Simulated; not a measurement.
System: bcc K. Method: Hartree–Fock (PAW).

Settings: plane-wave cutoff 460 eV, 10×10×10 k mesh, Fermi–Dirac smearing 0.05 eV, scalar-relativistic PAW data made under PBE.

Energies at three volumes about the minimum:

```json
[
 {"V (Å³/atom)": "94.528", "E − E_lowest (meV/atom)": "0.48"},
 {"V (Å³/atom)": "96.951", "E − E_lowest (meV/atom)": "0.00"},
 {"V (Å³/atom)": "99.987", "E − E_lowest (meV/atom)": "0.54"}
]
```

Fit a parabola by hand: where is the minimum, what lattice constant follows, and what is the bulk modulus?

Slopes: (0.00 − 0.48)/(96.951 − 94.528) = -0.198 and (0.54 − 0.00)/(99.987 − 96.951) = 0.178 meV/Å³. Curvature E″ = 2 × (0.178 − (-0.198))/(99.987 − 94.528) = 0.138 meV/Å⁶. From the middle of the first interval, the slope vanishes at V0 = 95.7395 − (-0.198)/0.138 = 97.174 Å³/atom. B = V0 E″ = 97.174 × 0.138 meV/Å³ × 0.1602 GPa per meV/Å³ = 2.15 GPa. With 2 atoms in the cube, a = (2 × 97.174)^(1/3) = 5.792 Å. The full Birch–Murnaghan fit to all volumes gives V0 = 97.119 Å³/atom and B0 = 2.17 GPa.

Measured, for comparison: bulk modulus 3.75 GPa (corrected for temperature and zero-point phonon effects; as tabulated in Levämäki et al. (2014), arXiv:1402.3671); lattice constant a 5.212 Å (low-temperature or extrapolated to 0 K; zero-point anharmonic expansion removed; as tabulated in Csonka et al. (2009), arXiv:0903.4037). Computed (rounded) less measured: bulk modulus -42 %.

Note: the lattice constant is over a tenth larger than the measured one. Hartree–Fock leaves out electron correlation, which supplies much of the binding in alkali metals.
